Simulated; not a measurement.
# BH₄ (doublet): PBE, r2SCAN, B97M-V, PBE0, B3LYP over a scan of the distance B1–H5, cc-pVDZ

Aim: run BH₄ (doublet) with these functionals over a scan of the distance B1–H5, and hold them against the top wave-function level at the same points.

Computed with an electronic-structure code, Gaussian basis. Level: cc-pVDZ, all electrons in the functionals.

To be run: PBE, r2SCAN, B97M-V, PBE0, B3LYP, at 1.081 Å; 1.220 Å; 1.349 Å; 1.692 Å; 2.286 Å; 3.318 Å.

6 further runs of the same task are left out: 6 for a known fault of the program.

## Step 1: The system

The geometry derives from a PBE0/def2-TZVP stationary point (not a proven minimum). One bond is set to the value named and the two fragments are kept rigid.

5 atoms, charge 0, spin multiplicity 2.

Atoms are counted from 1 here; the program's logs count them from 0.

Bond lengths: B1–H2 1.220 Å, B1–H3 1.220 Å, B1–H4 1.220 Å, B1–H5 1.220 Å. Angles: H2–B1–H3 96.8°, H2–B1–H4 96.8°, H2–B1–H5 139.9°, H3–B1–H4 139.9°, H3–B1–H5 96.8°, H4–B1–H5 96.8°.

No dispersion term is added; B97M-V holds VV10 nonlocal correlation. B3LYP takes the VWN-RPA correlation.

The geometry shown and the zero of energy belong to the point 1.220 Å. The yardstick, FCI, and other wave-function levels (R restricted, U unrestricted, valence and pair active spaces) come from earlier runs.

## Step 2: PBE, 1.081 Å

Contents of in.yaml:

```yaml
crystal:
  periodic: [false, false, false]
  atoms:
    - {symbol: B, position_ang: [0.003276, -0.006308, -0.006248]}
    - {symbol: H, position_ang: [0.417961, 0.806187, 0.804405]}
    - {symbol: H, position_ang: [-0.421051, -0.814002, 0.804213]}
    - {symbol: H, position_ang: [-0.409536, 0.802338, -0.821691]}
    - {symbol: H, position_ang: [0.377488, -0.726865, -0.719916]}
basis:
  gaussian: {orbitals: cc-pVDZ}
magnetization: {spin_polarized: true, initial_magnetization: 1}
hamiltonian: {xc: {name: PBE}}
output: {orbitals: {seedname: orbitals}}
```

Run with:

```
$ dft run in.yaml --threads 1 --pin off --events-out ev --progress --plain --max-ram 3840MiB --backend cpu
```

The program printed:

```text
Functional definition: PBE
  name "PBE"
  cite "Perdew, Burke & Ernzerhof, Phys. Rev. Lett. 77, 3865 (1996) doi:10.1103/PhysRevLett.77.3865"
  parent pbe
  parameter kappa = 0.804
  parameter beta = 0.06672455060314922
  exchange = pbe_x(kappa = kappa, mu = beta*pi^2/3)
  correlation = pbe_c(beta = beta)
386 factors; their error is unknown
mean field evaluation 1: about -734.1179 eV, gradient 1.7e1 eV
mean field evaluation 2: about -734.1613 eV, gradient 1.7e1 eV
mean field evaluation 4: about -736.4565 eV, gradient 5.6e-1 eV
mean field evaluation 8: about -736.4430 eV, gradient 1.0e-2 eV
mean field -736.44303615 eV, -27.0637823994 hartree, gradient 4.4e-5 eV, S^2 0.751877; 0 other end points of the search recorded, 0 dependent functions left out
reference -736.44306237 eV, -27.0637833632 hartree; 5, 4 occupied and 29, 30 virtual orbitals, 386 factors
Total energy: -736.44306237 eV, -27.0637833632 hartree
```

Wall time 0.36 s (1 thread of AMD EPYC 7R13, shared host).

From the report: ⟨S²⟩ of the determinant 0.752 (pure doublet: 0.75).

## Step 3: PBE, 1.220 Å

Contents of in.yaml:

```yaml
crystal:
  periodic: [false, false, false]
  atoms:
    - {symbol: B, position_ang: [0.000000, 0.000000, 0.000000]}
    - {symbol: H, position_ang: [0.414685, 0.812495, 0.810653]}
    - {symbol: H, position_ang: [-0.424327, -0.807694, 0.810461]}
    - {symbol: H, position_ang: [-0.412812, 0.808646, -0.815443]}
    - {symbol: H, position_ang: [0.422454, -0.813448, -0.805671]}
basis:
  gaussian: {orbitals: cc-pVDZ}
magnetization: {spin_polarized: true, initial_magnetization: 1}
hamiltonian: {xc: {name: PBE}}
output: {orbitals: {seedname: orbitals}}
```

The command is unchanged.

The program printed, shortened:

```text
Functional definition: PBE
  name "PBE"
  cite "Perdew, Burke & Ernzerhof, Phys. Rev. Lett. 77, 3865 (1996) doi:10.1103/PhysRevLett.77.3865"
  parent pbe
[...]
386 factors; their error is unknown
[...]
mean field -736.75969222 eV, -27.0754192956 hartree, gradient 4.2e-5 eV, S^2 0.751870; 0 other end points of the search recorded, 0 dependent functions left out
reference -736.75971839 eV, -27.0754202570 hartree; 5, 4 occupied and 29, 30 virtual orbitals, 386 factors
Total energy: -736.75971839 eV, -27.0754202570 hartree
```

Wall time 0.49 s (1 thread of AMD EPYC 7R13, shared host).

From the report: ⟨S²⟩ of the determinant 0.752 (pure doublet: 0.75).

## Step 4: PBE, 1.349 Å

Contents of in.yaml:

```yaml
crystal:
  periodic: [false, false, false]
  atoms:
    - {symbol: B, position_ang: [-0.003024, 0.005823, 0.005767]}
    - {symbol: H, position_ang: [0.411661, 0.818318, 0.816420]}
    - {symbol: H, position_ang: [-0.427351, -0.801871, 0.816228]}
    - {symbol: H, position_ang: [-0.415836, 0.814469, -0.809676]}
    - {symbol: H, position_ang: [0.463963, -0.893374, -0.884833]}
basis:
  gaussian: {orbitals: cc-pVDZ}
magnetization: {spin_polarized: true, initial_magnetization: 1}
hamiltonian: {xc: {name: PBE}}
output: {orbitals: {seedname: orbitals}}
```

Launched as before.

The program printed, shortened:

```text
Functional definition: PBE
  name "PBE"
  cite "Perdew, Burke & Ernzerhof, Phys. Rev. Lett. 77, 3865 (1996) doi:10.1103/PhysRevLett.77.3865"
  parent pbe
[...]
386 factors; their error is unknown
[...]
mean field -736.67089242 eV, -27.0721559631 hartree, gradient 1.4e-5 eV, S^2 0.752037; 0 other end points of the search recorded, 0 dependent functions left out
reference -736.67091891 eV, -27.0721569366 hartree; 5, 4 occupied and 29, 30 virtual orbitals, 386 factors
Total energy: -736.67091891 eV, -27.0721569366 hartree
```

Run time: 0.45 s. Hardware: 1 thread of AMD EPYC 7R13, shared host.

From the report: ⟨S²⟩ of the determinant 0.752 (pure doublet: 0.75).

From 1.220 Å: +8.6 kJ/mol.

## Step 5: PBE, 1.692 Å

Contents of in.yaml:

```yaml
crystal:
  periodic: [false, false, false]
  atoms:
    - {symbol: B, position_ang: [-0.011087, 0.021349, 0.021145]}
    - {symbol: H, position_ang: [0.403598, 0.833844, 0.831798]}
    - {symbol: H, position_ang: [-0.435414, -0.786345, 0.831606]}
    - {symbol: H, position_ang: [-0.423899, 0.829995, -0.794298]}
    - {symbol: H, position_ang: [0.574637, -1.106480, -1.095902]}
basis:
  gaussian: {orbitals: cc-pVDZ}
magnetization: {spin_polarized: true, initial_magnetization: 1}
hamiltonian: {xc: {name: PBE}}
output: {orbitals: {seedname: orbitals}}
```

Same command.

The program printed, shortened:

```text
Functional definition: PBE
  name "PBE"
  cite "Perdew, Burke & Ernzerhof, Phys. Rev. Lett. 77, 3865 (1996) doi:10.1103/PhysRevLett.77.3865"
  parent pbe
[...]
386 factors; their error is unknown
[...]
mean field -735.85319994 eV, -27.0421063185 hartree, gradient 2.5e-5 eV, S^2 0.756481; 0 other end points of the search recorded, 0 dependent functions left out
reference -735.85322735 eV, -27.0421073257 hartree; 5, 4 occupied and 29, 30 virtual orbitals, 386 factors
Total energy: -735.85322735 eV, -27.0421073257 hartree
```

It took 0.4 s on 1 thread of AMD EPYC 7R13, shared host.

From the report: ⟨S²⟩ of the determinant 0.756 (pure doublet: 0.75).

From 1.220 Å: +87.5 kJ/mol.

## Step 6: PBE, 2.286 Å

Contents of in.yaml:

```yaml
crystal:
  periodic: [false, false, false]
  atoms:
    - {symbol: B, position_ang: [-0.025051, 0.048236, 0.047775]}
    - {symbol: H, position_ang: [0.389634, 0.860732, 0.858428]}
    - {symbol: H, position_ang: [-0.449378, -0.759457, 0.858236]}
    - {symbol: H, position_ang: [-0.437863, 0.856883, -0.767668]}
    - {symbol: H, position_ang: [0.766299, -1.475533, -1.461426]}
basis:
  gaussian: {orbitals: cc-pVDZ}
magnetization: {spin_polarized: true, initial_magnetization: 1}
hamiltonian: {xc: {name: PBE}}
output: {orbitals: {seedname: orbitals}}
```

Same command.

The program printed, shortened:

```text
Functional definition: PBE
  name "PBE"
  cite "Perdew, Burke & Ernzerhof, Phys. Rev. Lett. 77, 3865 (1996) doi:10.1103/PhysRevLett.77.3865"
  parent pbe
[...]
386 factors; their error is unknown
[...]
mean field -734.85672875 eV, -27.0054866777 hartree, gradient 2.1e-5 eV, S^2 0.766632; 0 other end points of the search recorded, 0 dependent functions left out
reference -734.85675901 eV, -27.0054877897 hartree; 5, 4 occupied and 29, 30 virtual orbitals, 386 factors
Total energy: -734.85675901 eV, -27.0054877897 hartree
```

It took 0.4 s on 1 thread of AMD EPYC 7R13, shared host.

From the report: ⟨S²⟩ of the determinant 0.767 (pure doublet: 0.75).

From 1.220 Å: +183.6 kJ/mol.

## Step 7: PBE, 3.318 Å

Contents of in.yaml:

```yaml
crystal:
  periodic: [false, false, false]
  atoms:
    - {symbol: B, position_ang: [-0.049311, 0.094950, 0.094042]}
    - {symbol: H, position_ang: [0.365374, 0.907445, 0.904695]}
    - {symbol: H, position_ang: [-0.473638, -0.712744, 0.904503]}
    - {symbol: H, position_ang: [-0.462123, 0.903596, -0.721401]}
    - {symbol: H, position_ang: [1.099289, -2.116715, -2.096478]}
basis:
  gaussian: {orbitals: cc-pVDZ}
magnetization: {spin_polarized: true, initial_magnetization: 1}
hamiltonian: {xc: {name: PBE}}
output: {orbitals: {seedname: orbitals}}
```

Launched as before.

The program printed, shortened:

```text
Functional definition: PBE
  name "PBE"
  cite "Perdew, Burke & Ernzerhof, Phys. Rev. Lett. 77, 3865 (1996) doi:10.1103/PhysRevLett.77.3865"
  parent pbe
[...]
386 factors; their error is unknown
[...]
mean field -734.64969308 eV, -26.9978782574 hartree, gradient 1.7e-5 eV, S^2 0.750127; 0 other end points of the search recorded, 0 dependent functions left out
reference -734.64972779 eV, -26.9978795329 hartree; 5, 4 occupied and 29, 30 virtual orbitals, 386 factors
Total energy: -734.64972779 eV, -26.9978795329 hartree
```

It took 0.42 s on 1 thread of AMD EPYC 7R13, shared host.

From the report: ⟨S²⟩ of the determinant 0.750 (pure doublet: 0.75).

From 1.220 Å: +203.6 kJ/mol.

## Step 8: r2SCAN, 1.081 Å

Contents of in.yaml:

```yaml
crystal:
  periodic: [false, false, false]
  atoms:
    - {symbol: B, position_ang: [0.003276, -0.006308, -0.006248]}
    - {symbol: H, position_ang: [0.417961, 0.806187, 0.804405]}
    - {symbol: H, position_ang: [-0.421051, -0.814002, 0.804213]}
    - {symbol: H, position_ang: [-0.409536, 0.802338, -0.821691]}
    - {symbol: H, position_ang: [0.377488, -0.726865, -0.719916]}
basis:
  gaussian: {orbitals: cc-pVDZ}
magnetization: {spin_polarized: true, initial_magnetization: 1}
hamiltonian: {xc: {name: r2SCAN}}
output: {forces: true}
```

Launched as before.

The program printed:

```text
Functional definition: r2SCAN
  name "r2SCAN"
  cite "Furness, Kaplan, Ning, Perdew & Sun, J. Phys. Chem. Lett. 11, 8208 (2020) doi:10.1021/acs.jpclett.0c02405"
  cite "Furness, Kaplan, Ning, Perdew & Sun, J. Phys. Chem. Lett. 11, 9248 (2020) doi:10.1021/acs.jpclett.0c03077"
  parent r2scan
  parameter k0 = 0.174
  parameter k1 = 0.065
  parameter a1 = 4.9479
  exchange = r2scan_x(k0 = k0, k1 = k1, a1 = a1)
  correlation = r2scan_c
386 factors; their error is unknown
mean field evaluation 1: about -735.6390 eV, gradient 1.5e1 eV
mean field evaluation 2: about -736.2323 eV, gradient 1.3e1 eV
mean field evaluation 4: about -737.3986 eV, gradient 4.5e-1 eV
mean field evaluation 8: about -737.3849 eV, gradient 9.2e-3 eV
mean field -737.38486701 eV, -27.0983940451 hartree, gradient 5.7e-5 eV, S^2 0.754395; 0 other end points of the search recorded, 0 dependent functions left out
the calculation of the forces begins
reference -737.38487562 eV, -27.0983943615 hartree; 5, 4 occupied and 29, 30 virtual orbitals, 386 factors
Total energy: -737.38487562 eV, -27.0983943615 hartree
Atom 0 at     0.003276    -0.006308    -0.006248 Å, force    -1.304706     2.662843     2.637940 eV/Å
Atom 1 at     0.417961     0.806187     0.804405 Å, force    -0.024298     0.143246     0.142231 eV/Å
Atom 2 at    -0.421051    -0.814002     0.804213 Å, force    -0.109425    -0.073627     0.253442 eV/Å
Atom 3 at    -0.409536     0.802338    -0.821691 Å, force    -0.107092     0.253770    -0.075892 eV/Å
Atom 4 at     0.377488    -0.726865    -0.719916 Å, force     1.545522    -2.986231    -2.957720 eV/Å
Dipole moment:    -0.000934    -0.002151    -0.002145 e Å
```

Wall time 1.1 s (1 thread of AMD EPYC 7R13, shared host).

From the report: ⟨S²⟩ of the determinant 0.754 (pure doublet: 0.75).

## Step 9: r2SCAN, 1.220 Å

Contents of in.yaml:

```yaml
crystal:
  periodic: [false, false, false]
  atoms:
    - {symbol: B, position_ang: [0.000000, 0.000000, 0.000000]}
    - {symbol: H, position_ang: [0.414685, 0.812495, 0.810653]}
    - {symbol: H, position_ang: [-0.424327, -0.807694, 0.810461]}
    - {symbol: H, position_ang: [-0.412812, 0.808646, -0.815443]}
    - {symbol: H, position_ang: [0.422454, -0.813448, -0.805671]}
basis:
  gaussian: {orbitals: cc-pVDZ}
magnetization: {spin_polarized: true, initial_magnetization: 1}
hamiltonian: {xc: {name: r2SCAN}}
```

The command is unchanged.

The program printed, shortened:

```text
Functional definition: r2SCAN
  name "r2SCAN"
  cite "Furness, Kaplan, Ning, Perdew & Sun, J. Phys. Chem. Lett. 11, 8208 (2020) doi:10.1021/acs.jpclett.0c02405"
  cite "Furness, Kaplan, Ning, Perdew & Sun, J. Phys. Chem. Lett. 11, 9248 (2020) doi:10.1021/acs.jpclett.0c03077"
  parent r2scan
[...]
386 factors; their error is unknown
[...]
mean field -737.67808375 eV, -27.1091695615 hartree, gradient 5.5e-5 eV, S^2 0.754490; 0 other end points of the search recorded, 0 dependent functions left out
reference -737.67809233 eV, -27.1091698769 hartree; 5, 4 occupied and 29, 30 virtual orbitals, 386 factors
Total energy: -737.67809233 eV, -27.1091698769 hartree
```

It took 0.85 s on 1 thread of AMD EPYC 7R13, shared host.

From the report: ⟨S²⟩ of the determinant 0.754 (pure doublet: 0.75).

## Step 10: r2SCAN, 1.349 Å

Contents of in.yaml:

```yaml
crystal:
  periodic: [false, false, false]
  atoms:
    - {symbol: B, position_ang: [-0.003024, 0.005823, 0.005767]}
    - {symbol: H, position_ang: [0.411661, 0.818318, 0.816420]}
    - {symbol: H, position_ang: [-0.427351, -0.801871, 0.816228]}
    - {symbol: H, position_ang: [-0.415836, 0.814469, -0.809676]}
    - {symbol: H, position_ang: [0.463963, -0.893374, -0.884833]}
basis:
  gaussian: {orbitals: cc-pVDZ}
magnetization: {spin_polarized: true, initial_magnetization: 1}
hamiltonian: {xc: {name: r2SCAN}}
output: {forces: true}
```

Launched as before.

The program printed:

```text
Functional definition: r2SCAN
  name "r2SCAN"
  cite "Furness, Kaplan, Ning, Perdew & Sun, J. Phys. Chem. Lett. 11, 8208 (2020) doi:10.1021/acs.jpclett.0c02405"
  cite "Furness, Kaplan, Ning, Perdew & Sun, J. Phys. Chem. Lett. 11, 9248 (2020) doi:10.1021/acs.jpclett.0c03077"
  parent r2scan
  parameter k0 = 0.174
  parameter k1 = 0.065
  parameter a1 = 4.9479
  exchange = r2scan_x(k0 = k0, k1 = k1, a1 = a1)
  correlation = r2scan_c
386 factors; their error is unknown
mean field evaluation 1: about -736.1319 eV, gradient 1.4e1 eV
mean field evaluation 2: about -736.4534 eV, gradient 1.2e1 eV
mean field evaluation 4: about -737.5820 eV, gradient 5.8e-1 eV
mean field evaluation 8: about -737.5687 eV, gradient 6.1e-3 eV
mean field evaluation 16: about -737.5687 eV, gradient 3.8e-5 eV
mean field -737.56871442 eV, -27.1051503128 hartree, gradient 3.8e-5 eV, S^2 0.755075; 0 other end points of the search recorded, 0 dependent functions left out
the calculation of the forces begins
reference -737.56872305 eV, -27.1051506299 hartree; 5, 4 occupied and 29, 30 virtual orbitals, 386 factors
Total energy: -737.56872305 eV, -27.1051506299 hartree
Atom 0 at    -0.003024     0.005823     0.005767 Å, force     0.484983    -1.081037    -1.071244 eV/Å
Atom 1 at     0.411661     0.818318     0.816420 Å, force     0.191620     0.144684     0.145190 eV/Å
Atom 2 at    -0.427351    -0.801871     0.816228 Å, force    -0.053487    -0.220328     0.026843 eV/Å
Atom 3 at    -0.415836     0.814469    -0.809676 Å, force    -0.051733     0.025915    -0.220858 eV/Å
Atom 4 at     0.463963    -0.893374    -0.884833 Å, force    -0.571383     1.130766     1.120068 eV/Å
Dipole moment:     0.002826     0.001631     0.001641 e Å
```

Run time: 1.1 s. Hardware: 1 thread of AMD EPYC 7R13, shared host.

From the report: ⟨S²⟩ of the determinant 0.755 (pure doublet: 0.75).

From 1.220 Å: +10.6 kJ/mol.

## Step 11: r2SCAN, 1.692 Å

Contents of in.yaml:

```yaml
crystal:
  periodic: [false, false, false]
  atoms:
    - {symbol: B, position_ang: [-0.011087, 0.021349, 0.021145]}
    - {symbol: H, position_ang: [0.403598, 0.833844, 0.831798]}
    - {symbol: H, position_ang: [-0.435414, -0.786345, 0.831606]}
    - {symbol: H, position_ang: [-0.423899, 0.829995, -0.794298]}
    - {symbol: H, position_ang: [0.574637, -1.106480, -1.095902]}
basis:
  gaussian: {orbitals: cc-pVDZ}
magnetization: {spin_polarized: true, initial_magnetization: 1}
hamiltonian: {xc: {name: r2SCAN}}
output: {forces: true}
```

Launched as before.

The program printed:

```text
Functional definition: r2SCAN
  name "r2SCAN"
  cite "Furness, Kaplan, Ning, Perdew & Sun, J. Phys. Chem. Lett. 11, 8208 (2020) doi:10.1021/acs.jpclett.0c02405"
  cite "Furness, Kaplan, Ning, Perdew & Sun, J. Phys. Chem. Lett. 11, 9248 (2020) doi:10.1021/acs.jpclett.0c03077"
  parent r2scan
  parameter k0 = 0.174
  parameter k1 = 0.065
  parameter a1 = 4.9479
  exchange = r2scan_x(k0 = k0, k1 = k1, a1 = a1)
  correlation = r2scan_c
386 factors; their error is unknown
mean field evaluation 1: about -734.7352 eV, gradient 1.5e1 eV
mean field evaluation 2: about -733.2528 eV, gradient 1.9e1 eV
mean field evaluation 4: about -736.7299 eV, gradient 1.2e0 eV
mean field evaluation 8: about -736.7478 eV, gradient 5.1e-2 eV
mean field evaluation 16: about -736.7286 eV, gradient 6.6e-5 eV
mean field -736.72855229 eV, -27.0742749240 hartree, gradient 6.6e-5 eV, S^2 0.768137; 0 other end points of the search recorded, 0 dependent functions left out
the calculation of the forces begins
reference -736.72856120 eV, -27.0742752516 hartree; 5, 4 occupied and 29, 30 virtual orbitals, 386 factors
Total energy: -736.72856120 eV, -27.0742752516 hartree
Atom 0 at    -0.011087     0.021349     0.021145 Å, force     0.193521    -0.834804    -0.828523 eV/Å
Atom 1 at     0.403598     0.833844     0.831798 Å, force     0.558571     0.076090     0.079598 eV/Å
Atom 2 at    -0.435414    -0.786345     0.831606 Å, force     0.045910    -0.480323    -0.442543 eV/Å
Atom 3 at    -0.423899     0.829995    -0.794298 Å, force     0.046156    -0.445695    -0.477376 eV/Å
Atom 4 at     0.574637    -1.106480    -1.095902 Å, force    -0.844157     1.684732     1.668844 eV/Å
Dipole moment:     0.028096    -0.012363    -0.012091 e Å
```

Run time: 0.91 s. Hardware: 1 thread of AMD EPYC 7R13, shared host.

From the report: ⟨S²⟩ of the determinant 0.768 (pure doublet: 0.75).

From 1.220 Å: +91.6 kJ/mol.

## Step 12: r2SCAN, 2.286 Å

Contents of in.yaml:

```yaml
crystal:
  periodic: [false, false, false]
  atoms:
    - {symbol: B, position_ang: [-0.025051, 0.048236, 0.047775]}
    - {symbol: H, position_ang: [0.389634, 0.860732, 0.858428]}
    - {symbol: H, position_ang: [-0.449378, -0.759457, 0.858236]}
    - {symbol: H, position_ang: [-0.437863, 0.856883, -0.767668]}
    - {symbol: H, position_ang: [0.766299, -1.475533, -1.461426]}
basis:
  gaussian: {orbitals: cc-pVDZ}
magnetization: {spin_polarized: true, initial_magnetization: 1}
hamiltonian: {xc: {name: r2SCAN}}
```

Launched as before.

The program printed, shortened:

```text
Functional definition: r2SCAN
  name "r2SCAN"
  cite "Furness, Kaplan, Ning, Perdew & Sun, J. Phys. Chem. Lett. 11, 8208 (2020) doi:10.1021/acs.jpclett.0c02405"
  cite "Furness, Kaplan, Ning, Perdew & Sun, J. Phys. Chem. Lett. 11, 9248 (2020) doi:10.1021/acs.jpclett.0c03077"
  parent r2scan
[...]
386 factors; their error is unknown
[...]
mean field -735.80961098 eV, -27.0405044537 hartree, gradient 2.8e-5 eV, S^2 0.777685; 0 other end points of the search recorded, 0 dependent functions left out
reference -735.80962071 eV, -27.0405048115 hartree; 5, 4 occupied and 29, 30 virtual orbitals, 386 factors
Total energy: -735.80962071 eV, -27.0405048115 hartree
```

Wall time 0.85 s (1 thread of AMD EPYC 7R13, shared host).

From the report: ⟨S²⟩ of the determinant 0.778 (pure doublet: 0.75).

From 1.220 Å: +180.3 kJ/mol.

## Step 13: r2SCAN, 3.318 Å

Contents of in.yaml:

```yaml
crystal:
  periodic: [false, false, false]
  atoms:
    - {symbol: B, position_ang: [-0.049311, 0.094950, 0.094042]}
    - {symbol: H, position_ang: [0.365374, 0.907445, 0.904695]}
    - {symbol: H, position_ang: [-0.473638, -0.712744, 0.904503]}
    - {symbol: H, position_ang: [-0.462123, 0.903596, -0.721401]}
    - {symbol: H, position_ang: [1.099289, -2.116715, -2.096478]}
basis:
  gaussian: {orbitals: cc-pVDZ}
magnetization: {spin_polarized: true, initial_magnetization: 1}
hamiltonian: {xc: {name: r2SCAN}}
```

Launched as before.

The program printed, shortened:

```text
Functional definition: r2SCAN
  name "r2SCAN"
  cite "Furness, Kaplan, Ning, Perdew & Sun, J. Phys. Chem. Lett. 11, 8208 (2020) doi:10.1021/acs.jpclett.0c02405"
  cite "Furness, Kaplan, Ning, Perdew & Sun, J. Phys. Chem. Lett. 11, 9248 (2020) doi:10.1021/acs.jpclett.0c03077"
  parent r2scan
[...]
386 factors; their error is unknown
[...]
mean field -735.55342080 eV, -27.0310896383 hartree, gradient 4.5e-5 eV, S^2 0.750568; 0 other end points of the search recorded, 0 dependent functions left out
reference -735.55343171 eV, -27.0310900394 hartree; 5, 4 occupied and 29, 30 virtual orbitals, 386 factors
Total energy: -735.55343171 eV, -27.0310900394 hartree
```

It took 0.85 s on 1 thread of AMD EPYC 7R13, shared host.

From the report: ⟨S²⟩ of the determinant 0.751 (pure doublet: 0.75).

From 1.220 Å: +205.0 kJ/mol.

[end of part 1 of 3]
